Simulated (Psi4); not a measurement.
# HCN (hydrogen cyanide): M06-L/cc-pVTZ

What is the vertical ionisation energy of HCN (hydrogen cyanide) at M06-L/cc-pVTZ? Input form: a QCSchema input.

The calculation is run with Psi4 1.11.

**Experimental background.**

From NIST CCCBDB, for the gas: vertical ionisation energy 13.61 eV; dipole moment 2.98 D.

The results are compared with them further down.

### Step 1. The system as given

The species is HCN (3 atoms), meant as a singlet with charge 0. SMILES: `C#N`. The coordinates come from a PBE0-D4/def2-TZVP relaxation.

Bond lengths: C1–N2 1.146 Å, C1–H3 1.069 Å. Angles: N2–C1–H3 180.0°.

### Step 2. A single-point energy at M06-L/cc-pVTZ

input.json reads:

```json
{
 "schema_name": "qcschema_input",
 "schema_version": 1,
 "molecule": {
  "schema_name": "qcschema_molecule",
  "schema_version": 2,
  "symbols": ["C", "N", "H"],
  "geometry": [-0.01058247, -0.04610932, -0.01058247, 0.47621098, 2.00499942, 0.48225811, -0.46562852, -1.9588901, -0.47148667],
  "molecular_charge": 0,
  "molecular_multiplicity": 1,
  "fix_symmetry": "c1"
 },
 "driver": "energy",
 "model": {
  "method": "m06-l",
  "basis": "cc-pVTZ"
 },
 "keywords": {
  "puream": true,
  "e_convergence": 1e-09,
  "d_convergence": 1e-08,
  "scf_type": "pk",
  "dft_radial_points": 99,
  "dft_spherical_points": 590
 }
}
```

On the command line:

```console
$ psi4 --qcschema input.json -n 1 --memory 1600MB
```

stdout:

```text
[...]
  Running in c1 symmetry.
[...]
  Nuclear repulsion =   24.044168538358168
[...]
  Multiplicity = 1
[...]
  Nalpha       = 7
  Nbeta        = 7
[...]
    Number of basis functions: 74
[...]
   @RKS iter   1:   -93.29216647992155   -4.03942e-01   7.83950e-03 ADIIS/DIIS
[...]
   @RKS iter  10:   -93.44288541688496   -1.42819e-11   7.68551e-09 DIIS
[...]
    Orbital Energies [Eh]
    ---------------------
    Doubly Occupied:
       1A    -14.193063     2A    -10.097730     3A     -0.881881
       4A     -0.570287     5A     -0.343318     6A     -0.337984
       7A     -0.337984
[...]
  @RKS Final Energy:   -93.44288541688496
   => Energetics <=
    Nuclear Repulsion Energy =             24.0441685383581678
    One-Electron Energy =                -173.2046658354873045
    Two-Electron Energy =                  68.3322803226196385
    DFT Exchange-Correlation Energy =     -12.6146684423754731
    Empirical Dispersion Energy =           0.0000000000000000
    VV10 Nonlocal Energy =                  0.0000000000000000
    Total Energy =                        -93.4428854168849625
[...]
 Multipole Moments:
 ------------------------------------------------------------------------------------
     Multipole            Electronic (a.u.)      Nuclear  (a.u.)        Total (a.u.)
 ------------------------------------------------------------------------------------
 L = 1.  Multiply by 2.5417464519 to convert [e a0] to [Debye]
 Dipole X            :         -0.1131994            0.4862544            0.3730550
 Dipole Y            :          0.3353726           -1.4432382           -1.1078656
 Dipole Z            :          0.0000000           -0.0000000            0.0000000
 Magnitude           :                                                    1.1689894
[...]
```

The result, in JSON:

```text
{
 "driver": "energy",
 "model": {
  "method": "m06-l",
  "basis": "cc-pVTZ"
 },
 "success": true,
 "return_result": -93.44288541688496,
 "properties": {
  "calcinfo_nbasis": 74,
  "calcinfo_nmo": 74,
  "calcinfo_nalpha": 7,
  "calcinfo_nbeta": 7,
  "calcinfo_natom": 3,
  "nuclear_repulsion_energy": 24.044168538358168,
  "return_energy": -93.44288541688496,
  "scf_one_electron_energy": -173.2046658354873,
  "scf_two_electron_energy": 68.33228032261964,
  "scf_xc_energy": -12.614668442375473,
  "scf_dipole_moment": [0.37305497355686107, -1.1078655609345205, 5.812550948622914e-13],
  "scf_total_energy": -93.44288541688496,
  "scf_iterations": 10
 }
}
```

It took 33 s on 1 thread of AMD EPYC (Zen 3), shared host; peak memory 1.1 GiB.

### Step 3. The doublet cation: energy and forces at UM06-L/cc-pVTZ

job.json reads:

```json
{
  "schema_name": "qcschema_input",
  "schema_version": 1,
  "molecule": {
    "schema_name": "qcschema_molecule",
    "schema_version": 2,
    "symbols": ["C", "N", "H"],
    "geometry": [-0.01058247, -0.04610932, -0.01058247, 0.47621098, 2.00499942, 0.48225811, -0.46562852, -1.9588901, -0.47148667],
    "molecular_charge": 1,
    "molecular_multiplicity": 2,
    "fix_symmetry": "c1"
  },
  "driver": "gradient",
  "model": {
    "method": "m06-l",
    "basis": "cc-pVTZ"
  },
  "keywords": {
    "reference": "uks",
    "puream": true,
    "e_convergence": 1e-09,
    "d_convergence": 1e-08,
    "scf_type": "pk",
    "dft_radial_points": 99,
    "dft_spherical_points": 590,
    "maxiter": 100
  }
}
```

On the command line:

```console
$ psi4 --qcschema job.json -n 1 --memory 1600MB
```

stdout:

```text
[...]
  Running in c1 symmetry.
[...]
  Nuclear repulsion =   24.044168538358168
[...]
  Multiplicity = 2
[...]
  Nalpha       = 7
  Nbeta        = 6
[...]
    Number of basis functions: 74
[...]
   @UKS iter   1:   -92.92126692038400   -3.30424e-02   3.52338e-03 DIIS/ADIIS
[...]
   @UKS iter  15:   -92.94697396679308   -4.68958e-13   4.41770e-09 DIIS
[...]
   @S^2 Observed:                7.548340072E-01
[...]
    Orbital Energies [Eh]
    ---------------------
    Alpha Occupied:
       1A    -14.626311     2A    -10.530934     3A     -1.329373
       4A     -0.924606     5A     -0.774547     6A     -0.730980
       7A     -0.724292
    Alpha Virtual:
       8A     -0.411431     9A     -0.376223    10A     -0.234970
      11A     -0.108553    12A      0.028513    13A      0.041373
      14A      0.081842    15A      0.156967    16A      0.224512
      17A      0.245820    18A      0.258535    19A      0.278021
      20A      0.279106    21A      0.350412    22A      0.365961
      23A      0.396718    24A      0.621507    25A      0.818461
[...]
  @UKS Final Energy:   -92.94697396679308
   => Energetics <=
    Nuclear Repulsion Energy =             24.0441685383581678
    One-Electron Energy =                -167.5374790233497606
    Two-Electron Energy =                  62.8581322534312221
    DFT Exchange-Correlation Energy =     -12.3117957352327281
    Empirical Dispersion Energy =           0.0000000000000000
    VV10 Nonlocal Energy =                  0.0000000000000000
    Total Energy =                        -92.9469739667930810
[...]
 Multipole Moments:
 ------------------------------------------------------------------------------------
     Multipole            Electronic (a.u.)      Nuclear  (a.u.)        Total (a.u.)
 ------------------------------------------------------------------------------------
 L = 1.  Multiply by 2.5417464519 to convert [e a0] to [Debye]
 Dipole X            :         -0.0571307            0.4862544            0.4291237
 Dipole Y            :          0.1702834           -1.4432382           -1.2729548
 Dipole Z            :         -0.0000000           -0.0000000           -0.0000000
 Magnitude           :                                                    1.3433395
[...]
  -Total Gradient:
     Atom            X                  Y                   Z
    ------   -----------------  -----------------  -----------------
       1       -0.041753980094     0.123800105170     0.000000000000
       2        0.046293369237    -0.137452099564    -0.000000000000
       3       -0.004549938920     0.013683044248    -0.000000000000
[...]
```

The result, in JSON:

```text
{
 "driver": "gradient",
 "model": {
  "method": "m06-l",
  "basis": "cc-pVTZ"
 },
 "success": true,
 "return_result": [-0.04175398009430496, 0.1238001051703479, 1.734045237727332e-13, 0.04629336923707558, -0.13745209956447968, -1.5289086550486147e-13, -0.004549938920358751, 0.013683044247877918, -2.7881323919957015e-16],
 "properties": {
  "calcinfo_nbasis": 74,
  "calcinfo_nmo": 74,
  "calcinfo_nalpha": 7,
  "calcinfo_nbeta": 6,
  "calcinfo_natom": 3,
  "nuclear_repulsion_energy": 24.044168538358168,
  "return_energy": -92.94697396679308,
  "return_gradient": [-0.04175398009430496, 0.1238001051703479, 1.734045237727332e-13, 0.04629336923707558, -0.13745209956447968, -1.5289086550486147e-13, -0.004549938920358751, 0.013683044247877918, -2.7881323919957015e-16],
  "scf_one_electron_energy": -167.53747902334976,
  "scf_two_electron_energy": 62.85813225343122,
  "scf_xc_energy": -12.311795735232728,
  "scf_dipole_moment": [0.42912369091990366, -1.2729547538411004, -2.304640739400183e-13],
  "scf_total_energy": -92.94697396679308,
  "scf_total_gradient": [-0.04175398009430496, 0.1238001051703479, 1.734045237727332e-13, 0.04629336923707558, -0.13745209956447968, -1.5289086550486147e-13, -0.004549938920358751, 0.013683044247877918, -2.7881323919957015e-16],
  "scf_iterations": 15
 }
}
```

Run time: 87 s. Hardware: 1 thread of AMD EPYC (Zen 3), shared host; peak memory 1.1 GiB.

### Step 4. Outcome

At M06-L/cc-pVTZ:

```
                                          quantity         value
                         singlet HCN: total energy  -93.44289 Eh
                        singlet HCN: dipole moment        2.97 D
                          singlet HCN: HOMO energy      -9.20 eV
                          singlet HCN: LUMO energy      -0.37 eV
                        singlet HCN: HOMO–LUMO gap       8.83 eV
                      doublet cation: total energy  -92.94697 Eh
doublet cation: HOMO energy (highest over α and β)     -19.13 eV
 doublet cation: LUMO energy (lowest over α and β)     -17.39 eV
                              doublet cation: ⟨S²⟩         0.755
          doublet cation: largest force on an atom    7.458 eV/Å
vertical ionisation energy (to the doublet cation)     13.494 eV
```

**Reading.** The vertical ionisation energy comes to 13.49 eV (311 kcal/mol). The negative HOMO energy of the first species, 9.20 eV, lies 4.30 eV below that difference. The measured vertical value is 13.61 eV (NIST CCCBDB): this level is 0.12 eV (0.8 %) too low. At M06-L/cc-pVTZ: Experiment gives 2.98 D for the dipole moment (NIST CCCBDB), so the computed value is within 0.01 D.
